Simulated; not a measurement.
In DFT-PBE with PAW potentials, PtSe2 in the CdI2 type structure (P-3m1) relaxes to a = 3.752 Å, c = 6.481 Å. Pt has 6 nearest neighbours from 2.53 Å (octahedral); Se has 3 nearest neighbours from 2.53 Å (trigonal pyramidal). Its formation energy from the elements is -0.40 eV/atom, with no fitted shifts.

The Kohn–Sham gap is 0.81 eV (indirect).

Measured, for comparison: gap (eV) 0.00 [semimetal, ARPES; temperature not stated; as given in Two-dimensional noble-metal chalcogenides and phosphochalcogenides, Angew. Chem. Int. Ed. (2020), anie201914886, PMC7463173] against 0.81 (no spin–orbit coupling); a (Å) 3.727 [temperature not stated; as given in Torbjörn Björkman, The Journal of Chemical Physics (2014), arXiv:1406.2436] against 3.752; c (Å) 5.074 [temperature not stated; as given in Torbjörn Björkman, The Journal of Chemical Physics (2014), arXiv:1406.2436] against 6.481 (so far off that another phase or state, or a fault of the measured value, is possible). The calculation is for a static lattice.

The cell was relaxed with PBE under the symmetry of its start. The run is not spin-polarised. The volume lies over 15 % above that of the usual cell of this phase: another minimum, or an error of the functional. A crystal of weakly bound layers computed without a dispersion correction: the cell and the soft elastic constants depend strongly on that. The references are the lowest solids computed at this level, not always the standard phases. Scalar-relativistic: spin–orbit coupling is off unless named, which matters more the heavier the elements.

Potentials: the later of the program's two PAW sets.
